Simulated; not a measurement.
With plane-wave PAW PBE, GaSe in the hexagonal phase (P6_3/mmc; Ga on 4f, Se on 4f) relaxes to a = 3.816 Å, c = 18.234 Å. Ga has 3 nearest neighbours from 2.50 Å (trigonal pyramidal); Se has 3 nearest neighbours from 2.50 Å (trigonal pyramidal). Against the elements it lies at -0.59 eV/atom, with no fitted shifts.

It is gapped at this level: 1.34 eV (smallest direct gap 1.36 eV). The valence maximum lies on the K–Γ line, 86 % of the way from K and the conduction minimum at Γ.

Measured, for comparison: gap (eV) 2.02 [temperature not stated; as given in Sangtae Kim, Miso Lee, Changho Hong et al., Scientific Data (2020), doi:10.1038/s41597-020-00723-8] against 1.34 (no spin–orbit coupling). The calculation is for a static lattice.

Symmetry was held in the PBE relaxation. The volume lies over 15 % above that of the usual cell of this phase: another minimum, or an error of the functional. A crystal of weakly bound layers computed without a dispersion correction: the cell and the soft elastic constants depend strongly on that. The references are the lowest solids computed at this level, not always the standard phases. Scalar-relativistic: spin–orbit coupling is off unless named, which matters more the heavier the elements.

Potentials: the earlier of the program's two PAW sets.
